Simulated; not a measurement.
# CN (doublet): the correlation ladder at distance N1–C2 = 2.125 Å, 6-31G

How much of the correlation energy of CN (doublet) does each wave-function method recover here?

Program: an electronic-structure code, Gaussian basis. Level of theory: 6-31G, core rule «outside noble gas», up to 2 orbitals frozen. These are calculated values, not measurements.

Plan: UHF; CCSD(T) on ROHF; CCSD(T) on UHF; BCCD(T) on ROHF; CISD; CCSDT(Q) on ROHF; CCSDT(Q) on UHF; CISDTQ; CCSDTQ on ROHF; CCSDTQ on UHF; CASSCF and MRCISD+Q, 3 electrons in 3 orbitals; CASSCF and NEVPT2, 3 electrons in 3 orbitals; CASSCF and MRCISD+Q, 9 electrons in 8 orbitals; CASSCF and NEVPT2, 9 electrons in 8 orbitals; Full CI.

27 further runs of the same task are left out: 7 for a known fault of the program, 17 that didn't finish, 3 set aside as unsound or not needed.

**1. The geometry**

The geometry derives from a PBE0/def2-TZVP stationary point (not a proven minimum). One bond is set to the value named and the two fragments are kept rigid.

2 atoms, charge 0, spin multiplicity 2.

Atoms are counted from 1 here; the program's logs count them from 0.

No contacts short enough for the rule that draws bonds.

Geometry (Å):

```csv
atom,x (Å),y (Å),z (Å)
N1,0.00000,0.00000,0.00000
C2,0.00000,0.00000,2.12500
```

In the tables R marks a restricted open-shell determinant and U an unrestricted one; 'pair' is the active space of 3 electrons in 3 orbitals; 'valence' is the active space of 9 electrons in 8 orbitals; energies count from the table's Hartree-Fock row.

**2. UHF**

Contents of in.yaml:

```yaml
crystal:
  periodic: [false, false, false]
  atoms:
    - {symbol: N, position_ang: [0.000000, 0.000000, 0.000000]}
    - {symbol: C, position_ang: [0.000000, 0.000000, 2.125000]}
basis:
  gaussian: {orbitals: 6-31G}
magnetization: {spin_polarized: true, initial_magnetization: 1}
hamiltonian: {xc: hf}
output: {orbitals: {seedname: orbitals}}
```

Run with:

```console
dft run in.yaml --threads 1 --pin off --events-out ev --progress --plain --max-ram 2393MiB
```

Output:

```text
Functional definition: HF
  name "HF"
  cite "Fock, Z. Phys. 61, 126 (1930) doi:10.1007/BF01340294"
  parent pbe
  exchange = exact_x
  correlation = 0
259 factors; integrals over basis functions are off by at most 1.1e-4 eV
mean field evaluation 1: about -2490.0920 eV, gradient 3.2e1 eV
mean field evaluation 2: about -2490.0926 eV, gradient 3.2e1 eV
mean field evaluation 4: about -2498.4873 eV, gradient 5.0e0 eV
mean field evaluation 8: about -2499.7185 eV, gradient 2.6e0 eV
mean field evaluation 16: about -2500.1354 eV, gradient 8.1e-1 eV
mean field evaluation 32: about -2504.9424 eV, gradient 1.9e-1 eV
mean field evaluation 64: about -2504.7451 eV, gradient 1.9e0 eV
mean field evaluation 96: about -2504.8298 eV, gradient 6.6e-1 eV
mean field evaluation 128: about -2435.7969 eV, gradient 8.8e1 eV
mean field evaluation 160: about -2498.4052 eV, gradient 8.5e0 eV
mean field -2504.94429387 eV, -92.0550048873 hartree, gradient 4.7e-6 eV, S^2 2.737403; 3 other end points of the search recorded, 0 dependent functions left out
reference -2504.94429387 eV, -92.0550048873 hartree; 7, 6 occupied and 11, 12 virtual orbitals, 259 factors
Total energy: -2504.94429387 eV, -92.0550048873 hartree
```

It took 0.24 s on 1 thread of Arm Neoverse V1, shared host.

From the report: ⟨S²⟩ of the determinant 2.737 (pure doublet: 0.75). The determinant is far from a pure spin state, so its energy mixes those of several spin states (harmless only where they are near-degenerate, as at dissociation).

**3. CCSD(T) on ROHF**

Contents of in.yaml:

```yaml
crystal:
  periodic: [false, false, false]
  atoms:
    - {symbol: N, position_ang: [0.000000, 0.000000, 0.000000]}
    - {symbol: C, position_ang: [0.000000, 0.000000, 2.125000]}
basis:
  gaussian: {orbitals: 6-31G}
magnetization: {spin_polarized: false, initial_magnetization: 1}
correlation: {method: ccsd_t, electrons: outside_noble_gas}
```

The command is unchanged.

Output, shortened:

```text
Functional definition: HF
  name "HF"
  cite "Fock, Z. Phys. 61, 126 (1930) doi:10.1007/BF01340294"
  parent pbe
[...]
259 factors; integrals over basis functions are off by at most 1.1e-4 eV
[...]
mean field -2500.19437138 eV, -91.8804484558 hartree, gradient 7.2e-6 eV, S^2 0.750000; 25 other end points of the search recorded, 0 dependent functions left out
[...]
determinant -2500.19437138 eV, -91.8804484558 hartree, with singles and doubles -2505.21566448 eV, -92.0649775734 hartree
determinant -2500.00579271 eV, -91.8735183172 hartree, with singles and doubles -2503.28744539 eV, -91.9941168290 hartree
determinant -2499.85910813 eV, -91.8681277584 hartree, with singles and doubles -2504.62093496 eV, -92.0431216669 hartree
determinant -2499.48450691 eV, -91.8543614174 hartree, with singles and doubles -2502.98236315 eV, -91.9829052633 hartree
[...]
determinant -2498.80322567 eV, -91.8293247938 hartree, with singles and doubles -2506.78630530 eV, -92.1226975590 hartree
determinant -2498.80322567 eV, -91.8293247938 hartree, with singles and doubles -2507.31538497 eV, -92.1421408781 hartree
unrestricted determinant -2504.94429387 eV, -92.0550048873 hartree, S^2 2.7374
2 core orbitals not correlated: weight in the atoms' cores, before any rotation towards them, 1.000 or more for the frozen orbitals, at most 0.000 for the correlated occupied ones
reference -2498.80322567 eV, -91.8293247938 hartree; 5, 4 occupied and 11, 12 virtual orbitals, 259 factors
second order -8.31750740 eV of doubles, -0.02878129 eV of singles
cycle   1  -8.51216233 eV  change   -3.0e-6 eV  update   3.2e-6
[...]
cycle   3  -8.51216198 eV  change   -1.0e-6 eV  update   2.9e-6
perturbative correction -0.51665757 eV, -0.0189868153 hartree
WARN: the results are in doubt because among natural orbitals full CI differs from the method by +0.120 eV
Total energy: -2507.83204522 eV, -92.1611277921 hartree
In doubt: among natural orbitals full CI differs from the method by +0.120 eV
```

Run time: 2.6 s. Hardware: 1 thread of Arm Neoverse V1, shared host.

From the report: correlation -9.0288 eV; T1 0.158; largest double amplitude 0.37. Mind the lines of doubt at the end of the log.

**4. CCSD(T) on UHF**

in.yaml: that of step 3 with these lines changed.

```diff
@@ -7,3 +7,3 @@
   gaussian: {orbitals: 6-31G}
-magnetization: {spin_polarized: false, initial_magnetization: 1}
+magnetization: {spin_polarized: true, initial_magnetization: 1}
 correlation: {method: ccsd_t, electrons: outside_noble_gas}
```

The command is unchanged.

Output, shortened:

```text
Functional definition: HF
  name "HF"
  cite "Fock, Z. Phys. 61, 126 (1930) doi:10.1007/BF01340294"
  parent pbe
[...]
259 factors; integrals over basis functions are off by at most 1.1e-4 eV
[...]
mean field -2504.94429387 eV, -92.0550048873 hartree, gradient 2.3e-6 eV, S^2 2.737403; 24 other end points of the search recorded, 0 dependent functions left out
determinant -2504.94429387 eV, -92.0550048873 hartree, with singles and doubles -2507.15577301 eV, -92.1362752471 hartree
determinant -2504.84140982 eV, -92.0512239683 hartree, with singles and doubles -2507.46515130 eV, -92.1476446895 hartree
determinant -2503.37651910 eV, -91.9973902274 hartree, with singles and doubles -2506.60980531 eV, -92.1162113038 hartree
determinant -2503.06793633 eV, -91.9860500199 hartree, with singles and doubles -2506.72695217 eV, -92.1205163715 hartree
determinant -2502.90111865 eV, -91.9799195832 hartree, with singles and doubles -2506.47245006 eV, -92.1111635918 hartree
[...]
determinant -2501.78081316 eV, -91.9387491155 hartree, with singles and doubles -2507.30892578 eV, -92.1419035075 hartree
determinant -2501.67124120 eV, -91.9347224206 hartree, with singles and doubles -2506.23962146 eV, -92.1026072986 hartree
determinant -2501.65859715 eV, -91.9342577602 hartree, with no singles and doubles
2 core orbitals not correlated: weight in the atoms' cores, before any rotation towards them, 1.000 or more for the frozen orbitals, at most 0.000 for the correlated occupied ones
reference -2504.94429387 eV, -92.0550048873 hartree; 5, 4 occupied and 11, 12 virtual orbitals, 259 factors
second order -1.50965871 eV of doubles, -0.00000000 eV of singles
cycle   1  -2.23685194 eV  change   -3.1e-6 eV  update   4.2e-6
cycle   2  -2.23685619 eV  change   -4.2e-6 eV  update   3.5e-6
perturbative correction -0.06313494 eV, -0.0023201663 hartree
WARN: in the space of 8 natural orbitals, full CI finds another state of this spin 0.311 eV below this run's state, or below the method's energy where it doesn't find this run's state
Total energy: -2507.24428499 eV, -92.1395280023 hartree
```

Run time: 6 s. Hardware: 1 thread of Arm Neoverse V1, shared host.

From the report: ⟨S²⟩ of the determinant 2.737 (pure doublet: 0.75); correlation -2.3000 eV; T1 0.037; largest double amplitude 0.08. The determinant is far from a pure spin state, so its energy mixes those of several spin states (harmless only where they are near-degenerate, as at dissociation). The report marks this result as in doubt.

**5. BCCD(T) on ROHF**

Contents of in.yaml:

```yaml
crystal:
  periodic: [false, false, false]
  atoms:
    - {symbol: N, position_ang: [0.000000, 0.000000, 0.000000]}
    - {symbol: C, position_ang: [0.000000, 0.000000, 2.125000]}
basis:
  gaussian: {orbitals: 6-31G}
magnetization: {spin_polarized: false, initial_magnetization: 1}
correlation: {method: bccd_t, electrons: outside_noble_gas}
```

Same command.

Output, shortened:

```text
Functional definition: HF
  name "HF"
  cite "Fock, Z. Phys. 61, 126 (1930) doi:10.1007/BF01340294"
  parent pbe
[...]
259 factors; integrals over basis functions are off by at most 1.1e-4 eV
[...]
mean field -2500.19437138 eV, -91.8804484558 hartree, gradient 7.2e-6 eV, S^2 0.750000; 25 other end points of the search recorded, 0 dependent functions left out
[...]
determinant -2500.19437138 eV, -91.8804484558 hartree, with singles and doubles -2505.21566448 eV, -92.0649775734 hartree
determinant -2500.00579271 eV, -91.8735183172 hartree, with singles and doubles -2503.28744539 eV, -91.9941168290 hartree
determinant -2499.85910813 eV, -91.8681277584 hartree, with singles and doubles -2504.62093496 eV, -92.0431216669 hartree
determinant -2499.48450691 eV, -91.8543614174 hartree, with singles and doubles -2502.98236315 eV, -91.9829052633 hartree
[...]
determinant -2498.80322567 eV, -91.8293247938 hartree, with singles and doubles -2506.78630530 eV, -92.1226975590 hartree
determinant -2498.80322567 eV, -91.8293247938 hartree, with singles and doubles -2507.31538497 eV, -92.1421408781 hartree
unrestricted determinant -2504.94429387 eV, -92.0550048873 hartree, S^2 2.7374
2 core orbitals not correlated: weight in the atoms' cores, before any rotation towards them, 1.000 or more for the frozen orbitals, at most 0.000 for the correlated occupied ones
reference -2498.80322567 eV, -91.8293247938 hartree; 5, 4 occupied and 11, 12 virtual orbitals, 259 factors
second order -8.31750740 eV of doubles, -0.02878129 eV of singles
cycle   1  -8.50330940 eV  change    8.8e-3 eV  update   8.1e-2
[...]
cycle  28  -8.69247344 eV  change    3.7e-6 eV  update   1.2e-6
perturbative correction -0.15169413 eV, -0.0055746565 hartree
WARN: these amplitudes may be one of several solutions (largest doubles amplitude 0.20, level shift 6.68 eV)
Total energy: -2507.64739325 eV, -92.1543419574 hartree
```

It took 3 s on 1 thread of Arm Neoverse V1, shared host.

From the report: correlation -8.8442 eV; largest double amplitude 0.20. The report flags that the cluster equations may have other roots.

**6. CISD**

in.yaml: that of step 5 with these lines changed.

```diff
@@ -8,2 +8,2 @@
 magnetization: {spin_polarized: false, initial_magnetization: 1}
-correlation: {method: bccd_t, electrons: outside_noble_gas}
+correlation: {active_space: {ras: {orbitals: [4, 1, 11], electrons: 9, max_holes: 2, max_particles: 2}, fixed_orbitals: true}}
```

The command is unchanged.

Output, shortened:

```text
Functional definition: HF
  name "HF"
  cite "Fock, Z. Phys. 61, 126 (1930) doi:10.1007/BF01340294"
  parent pbe
[...]
259 factors; integrals over basis functions are off by at most 1.1e-4 eV
[...]
mean field -2500.19437138 eV, -91.8804484558 hartree, gradient 7.2e-6 eV, S^2 0.750000; 17 other end points of the search recorded, 0 dependent functions left out
reference -2500.19437138 eV, -91.8804484558 hartree; 7, 6 occupied and 11, 12 virtual orbitals, 259 factors
state -2504.89836703 eV, -92.0533171073 hartree
Total energy: -2504.89836703 eV, -92.0533171073 hartree
```

Wall time 0.9 s (1 thread of Arm Neoverse V1, shared host).

From the report: 1,524 determinants.

**7. CCSDT(Q) on ROHF**

in.yaml: that of step 6 with these lines changed.

```diff
@@ -8,2 +8,2 @@
 magnetization: {spin_polarized: false, initial_magnetization: 1}
-correlation: {active_space: {ras: {orbitals: [4, 1, 11], electrons: 9, max_holes: 2, max_particles: 2}, fixed_orbitals: true}}
+correlation: {method: ccsdt_q, electrons: outside_noble_gas}
```

The command is unchanged.

Output, shortened:

```text
Functional definition: HF
  name "HF"
  cite "Fock, Z. Phys. 61, 126 (1930) doi:10.1007/BF01340294"
  parent pbe
[...]
403 factors; integrals over basis functions are off by at most 2.7e-8 eV
[...]
mean field -2500.19442979 eV, -91.8804506021 hartree, gradient 7.2e-6 eV, S^2 0.750000; 25 other end points of the search recorded, 0 dependent functions left out
[...]
determinant -2500.19442979 eV, -91.8804506021 hartree, with singles and doubles -2505.21575888 eV, -92.0649810424 hartree
determinant -2500.00588539 eV, -91.8735217231 hartree, with singles and doubles -2503.28759027 eV, -91.9941221532 hartree
determinant -2499.85915900 eV, -91.8681296278 hartree, with singles and doubles -2504.62100370 eV, -92.0431241930 hartree
determinant -2499.48458988 eV, -91.8543644666 hartree, with singles and doubles -2502.98241889 eV, -91.9829073117 hartree
[...]
determinant -2498.80328336 eV, -91.8293269136 hartree, with singles and doubles -2506.78633308 eV, -92.1226985799 hartree
determinant -2498.80328336 eV, -91.8293269136 hartree, with singles and doubles -2507.31537548 eV, -92.1421405294 hartree
unrestricted determinant -2504.94432705 eV, -92.0550061069 hartree, S^2 2.7374
2 core orbitals not correlated: weight in the atoms' cores, before any rotation towards them, 1.000 or more for the frozen orbitals, at most 0.000 for the correlated occupied ones
reference -2498.80328336 eV, -91.8293269136 hartree; 5, 4 occupied and 11, 12 virtual orbitals, 403 factors
second order -8.31758125 eV of doubles, -0.02878015 eV of singles
cycle   1  -8.51209044 eV  change    1.7e-6 eV  update   6.0e-2
[...]
cycle  58  -9.03857100 eV  change    5.4e-9 eV  update   1.0e-7
perturbative correction -0.01930506 eV, -0.0007094480 hartree
WARN: these amplitudes may be one of several solutions (largest doubles amplitude 0.56, level shift 6.68 eV)
Total energy: -2507.86115942 eV, -92.1621977193 hartree
```

It took 11 s on 1 thread of Arm Neoverse V1, shared host.

From the report: correlation -9.0579 eV; T1 0.057; largest double amplitude 0.56. The report flags that the cluster equations may have other roots.

**8. CCSDT(Q) on UHF**

in.yaml: that of step 7 with these lines changed.

```diff
@@ -7,3 +7,3 @@
   gaussian: {orbitals: 6-31G}
-magnetization: {spin_polarized: false, initial_magnetization: 1}
+magnetization: {spin_polarized: true, initial_magnetization: 1}
 correlation: {method: ccsdt_q, electrons: outside_noble_gas}
```

Launched as before.

Output, shortened:

```text
Functional definition: HF
  name "HF"
  cite "Fock, Z. Phys. 61, 126 (1930) doi:10.1007/BF01340294"
  parent pbe
[...]
403 factors; integrals over basis functions are off by at most 2.7e-8 eV
[...]
mean field -2504.94432705 eV, -92.0550061069 hartree, gradient 2.3e-6 eV, S^2 2.737400; 24 other end points of the search recorded, 0 dependent functions left out
determinant -2504.94432705 eV, -92.0550061069 hartree, with singles and doubles -2507.15581404 eV, -92.1362767548 hartree
determinant -2504.84144644 eV, -92.0512253142 hartree, with singles and doubles -2507.46517273 eV, -92.1476454768 hartree
determinant -2503.37659425 eV, -91.9973929892 hartree, with singles and doubles -2506.60987077 eV, -92.1162137096 hartree
determinant -2503.06801605 eV, -91.9860529493 hartree, with singles and doubles -2506.72701567 eV, -92.1205187053 hartree
determinant -2502.90119947 eV, -91.9799225533 hartree, with singles and doubles -2506.47250404 eV, -92.1111655755 hartree
[...]
determinant -2501.78086368 eV, -91.9387509722 hartree, with singles and doubles -2507.30889894 eV, -92.1419025210 hartree
determinant -2501.67132134 eV, -91.9347253654 hartree, with singles and doubles -2506.23968953 eV, -92.1026098000 hartree
determinant -2501.65872119 eV, -91.9342623184 hartree, with no singles and doubles
2 core orbitals not correlated: weight in the atoms' cores, before any rotation towards them, 1.000 or more for the frozen orbitals, at most 0.000 for the correlated occupied ones
reference -2504.94432705 eV, -92.0550061069 hartree; 5, 4 occupied and 11, 12 virtual orbitals, 403 factors
second order -1.50966240 eV of doubles, -0.00000000 eV of singles
cycle   1  -1.88060922 eV  change   -3.7e-1 eV  update   5.9e-2
[...]
cycle  11  -2.37570524 eV  change   -3.2e-7 eV  update   2.2e-7
perturbative correction -0.00986337 eV, -0.0003624721 hartree
WARN: in the space of 8 natural orbitals, full CI finds another state of this spin 0.318 eV below this run's state, or below the method's energy where it doesn't find this run's state
Total energy: -2507.32989566 eV, -92.1426741362 hartree
```

Run time: 15 s. Hardware: 1 thread of Arm Neoverse V1, shared host.

From the report: ⟨S²⟩ of the determinant 2.737 (pure doublet: 0.75); correlation -2.3856 eV; T1 0.056; largest double amplitude 0.21. The determinant is far from a pure spin state, so its energy mixes those of several spin states (harmless only where they are near-degenerate, as at dissociation). The report marks this result as in doubt.

**9. CISDTQ**

Contents of in.yaml:

```yaml
crystal:
  periodic: [false, false, false]
  atoms:
    - {symbol: N, position_ang: [0.000000, 0.000000, 0.000000]}
    - {symbol: C, position_ang: [0.000000, 0.000000, 2.125000]}
basis:
  gaussian: {orbitals: 6-31G}
magnetization: {spin_polarized: false, initial_magnetization: 1}
correlation: {active_space: {ras: {orbitals: [4, 1, 11], electrons: 9, max_holes: 4, max_particles: 4}, fixed_orbitals: true}}
```

Launched as before.

Output, shortened:

```text
Functional definition: HF
  name "HF"
  cite "Fock, Z. Phys. 61, 126 (1930) doi:10.1007/BF01340294"
  parent pbe
[...]
259 factors; integrals over basis functions are off by at most 1.1e-4 eV
[...]
mean field -2500.19437138 eV, -91.8804484558 hartree, gradient 7.2e-6 eV, S^2 0.750000; 17 other end points of the search recorded, 0 dependent functions left out
reference -2500.19437138 eV, -91.8804484558 hartree; 7, 6 occupied and 11, 12 virtual orbitals, 259 factors
state -2507.59401286 eV, -92.1523802642 hartree
Total energy: -2507.59401286 eV, -92.1523802642 hartree
```

It took 6.5 s on 1 thread of Arm Neoverse V1, shared host.

From the report: 130,589 determinants.

**10. CCSDTQ on ROHF**

in.yaml: that of step 9 with these lines changed.

```diff
@@ -8,2 +8,2 @@
 magnetization: {spin_polarized: false, initial_magnetization: 1}
-correlation: {active_space: {ras: {orbitals: [4, 1, 11], electrons: 9, max_holes: 4, max_particles: 4}, fixed_orbitals: true}}
+correlation: {method: ccsdtq, electrons: outside_noble_gas}
```

The command is unchanged.

Output, shortened:

```text
Functional definition: HF
  name "HF"
  cite "Fock, Z. Phys. 61, 126 (1930) doi:10.1007/BF01340294"
  parent pbe
[...]
403 factors; integrals over basis functions are off by at most 2.7e-8 eV
[...]
mean field -2500.19442979 eV, -91.8804506021 hartree, gradient 7.2e-6 eV, S^2 0.750000; 25 other end points of the search recorded, 0 dependent functions left out
[...]
determinant -2500.19442979 eV, -91.8804506021 hartree, with singles and doubles -2505.21575888 eV, -92.0649810424 hartree
determinant -2500.00588539 eV, -91.8735217231 hartree, with singles and doubles -2503.28759027 eV, -91.9941221532 hartree
determinant -2499.85915900 eV, -91.8681296278 hartree, with singles and doubles -2504.62100370 eV, -92.0431241930 hartree
determinant -2499.48458988 eV, -91.8543644666 hartree, with singles and doubles -2502.98241889 eV, -91.9829073117 hartree
[...]
determinant -2496.38318212 eV, -91.7403898336 hartree, with singles and doubles -2506.90731975 eV, -92.1271447581 hartree
determinant -2498.80328336 eV, -91.8293269136 hartree, with singles and doubles -2506.78633308 eV, -92.1226985799 hartree
determinant -2498.80328336 eV, -91.8293269136 hartree, with singles and doubles -2507.31537548 eV, -92.1421405294 hartree
unrestricted determinant -2504.94432705 eV, -92.0550061069 hartree, S^2 2.7374
2 core orbitals not correlated: weight in the atoms' cores, before any rotation towards them, 1.000 or more for the frozen orbitals, at most 0.000 for the correlated occupied ones
reference -2498.80328336 eV, -91.8293269136 hartree; 5, 4 occupied and 11, 12 virtual orbitals, 403 factors
second order -8.31758125 eV of doubles, -0.02878015 eV of singles
cycle   1  -8.51209044 eV  change    1.7e-6 eV  update   6.2e-2
[...]
cycle  55  -8.98362617 eV  change   -2.7e-7 eV  update   1.1e-7
WARN: these amplitudes may be one of several solutions (largest doubles amplitude 0.52, level shift 6.68 eV)
Total energy: -2507.78690953 eV, -92.1594690862 hartree
```

Wall time 83 s (1 thread of Arm Neoverse V1, shared host); peak memory 0.41 GiB.

From the report: correlation -8.9836 eV; T1 0.087; largest double amplitude 0.52. The report flags that the cluster equations may have other roots.

(Part 1 of 2 ends here.)
